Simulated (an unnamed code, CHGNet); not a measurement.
**Ladder of methods for the elastic constant C44 of rock-salt SnTe (cubic form, which distorts at low temperature)**

Reference value: 9.69 GPa (measured, temperature not stated, no zero-point or thermal correction; as tabulated in Oses et al. (2018), arXiv:1811.08464).

```csv
level (code),value (GPa),cell (Å³/atom)
CHGNet 0.3.0,1.23,33.01
LDA (unnamed code),18.7,30.30
PBE (unnamed code),16.5,32.93
PBE+SOC (unnamed code),16.5,32.91
PBEsol (unnamed code),17.6,31.08
PBEsol+SOC (unnamed code),?,31.09
r²SCAN (unnamed code),18.7,32.33
HSE06 (unnamed code),?,32.16
LC-ωPBE (unnamed code),19.8,31.66
r²SCAN0 (unnamed code),19.6,32.07
r²SCANh (unnamed code),?,32.24
Hartree–Fock (unnamed code),?,37.00
```

Task: Some entries are withheld; supply them.

Result: 
- PBEsol+SOC (unnamed code), value (GPa): 16.8
- HSE06 (unnamed code), value (GPa): 18.5
- r²SCANh (unnamed code), value (GPa): 18.9
- Hartree–Fock (unnamed code), value (GPa): 19.3

Differences against the reference: CHGNet 0.3.0 -87 %, LDA +93 %, PBE +70 %, PBE+SOC +70 %, PBEsol +82 %, PBEsol+SOC +73 %, r²SCAN +93 %, HSE06 +91 %, LC-ωPBE +104 %, r²SCAN0 +102 %, r²SCANh +95 %, Hartree–Fock +99 %.

All these levels miss by at least 70 %, so none is called best.

The reference isn't brought to a static lattice, while the calculations are for one, so the differences are not the levels' errors alone. A static lattice is as a rule stiffer than a warm one, by over a tenth in soft solids.  LDA, PBE, PBE+SOC, PBEsol, PBEsol+SOC, r²SCAN, HSE06, LC-ωPBE, r²SCAN0, r²SCANh, Hartree–Fock: symmetry holds this phase in the static calculation, where it need not be a minimum. PBE: the solid has no gap at this level, which affects its response. Each level is taken at its own relaxed cell. Cutoffs and k meshes differ between the levels: 20×20×20 for LDA, PBE, PBE+SOC, PBEsol and r²SCAN, 10×10×10 for PBEsol+SOC, and 8×8×8 for the hybrids and Hartree–Fock. The difference between PBEsol and PBEsol+SOC may thus come partly from the mesh, not from spin–orbit coupling alone. The unnamed code's density-functional and Hartree–Fock values are scalar-relativistic unless marked +SOC, with PAW data made under PBE.

Machine-learned potentials (CHGNet 0.3.0) are trained on DFT data: a solid inside that data is no test of them.

Differences are worked out from the printed values.
